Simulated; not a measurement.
Ge:
```yaml
crystal:
  lattice:
    - [0.00000, 2.85015, 2.85015]
    - [2.85015, 0.00000, 2.85015]
    - [2.85015, 2.85015, 0.00000]
  atoms:
    - { symbol: Ge, position: [0.50000, 0.50000, 0.50000] }
    - { symbol: Ge, position: [0.75000, 0.75000, 0.75000] }
```

Relaxed with PBE+D3(BJ). Special points in fractions of this cell's reciprocal vectors: Γ (0.000, 0.000, 0.000); X (0.500, 0.000, 0.500); U (0.625, 0.250, 0.625); K (0.375, 0.375, 0.750); L (0.500, 0.500, 0.500); W (0.500, 0.250, 0.750).

**Question.** List the band energies nearest the Fermi level at these points for PBE+D3(BJ) in a plane-wave PAW code.

**Answer.** In eV from the Fermi level; about four levels below and three above (degenerate sets whole), none deeper than 8.9 eV; points with the same levels are listed once.

```csv
k,below,above
Γ,-0.19 -0.01 -0.01 -0.01,2.52 2.52 2.52
X,-8.82 -8.82 -3.01 -3.01,0.76 0.76 9.31 9.31
U,-8.24 -4.23 -2.58,1.16 4.02 7.06
L,-7.51 -1.39 -1.39,0.10 3.71 3.71
W,-8.73 -8.73 -3.81 -3.81,4.22 4.22 4.68 4.68
```

Space group Fd-3m (diamond). The PBE+D3(BJ) relaxation kept the symmetry of its start. The measured gap is 0.79 eV (static lattice; measured zero-point renormalisation of 52 meV added back; as given in Anna Miglio, Véronique Brousseau-Couture, Emile Godbout et al., npj Computational Materials (2020), arXiv:2011.12765), which this level misses. The Fermi level of a semimetal is unsure by some 0.05 eV on such meshes. Spin–orbit coupling is left out wherever it is not named.

Potentials: the earlier of the program's two PAW sets.
